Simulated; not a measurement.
hcp Cd was calculated with LDA (PAW).

Run with plane-wave cutoff 520 eV, 24×24×12 k mesh (along the axes of the cell as run), Fermi–Dirac smearing of the program's default width, scalar-relativistic PAW data made under PBE.

Computed at the level's own relaxed cell.

```
CELL_PARAMETERS angstrom
      2.90299     0.00000     0.00000
     -1.45149     2.51406     0.00000
      0.00000     0.00000     5.49708
ATOMIC_POSITIONS crystal
  Cd 0.66667 0.33333 0.75000
  Cd 0.33333 0.66667 0.25000
```

Q: Give the elastic tensor (Voigt notation, GPa, ions relaxed, in the Cartesian axes of the cell as printed).

A: 
```
  152.2    57.2    43.7     0.0     0.0     0.0
   57.2   152.2    43.7     0.0     0.0     0.0
   43.7    43.7    68.5     0.0     0.0     0.0
    0.0     0.0     0.0    18.5     0.0     0.0
    0.0     0.0     0.0     0.0    18.5     0.0
    0.0     0.0     0.0     0.0     0.0    47.5
```

Measured, for comparison: elastic constant C11 114 GPa, elastic constant C12 39.5 GPa, elastic constant C44 19.9 GPa, elastic constant C33 50.9 GPa (temperature not stated, not corrected to a static lattice; as tabulated in Blaschke (2019), arXiv:1902.02451). Computed less measured: elastic constant C11 +33 %, elastic constant C12 +45 %, elastic constant C44 -7 %, elastic constant C33 +35 %.

Static lattice: no zero-point or thermal effects.

The program is a code for electronic structure.
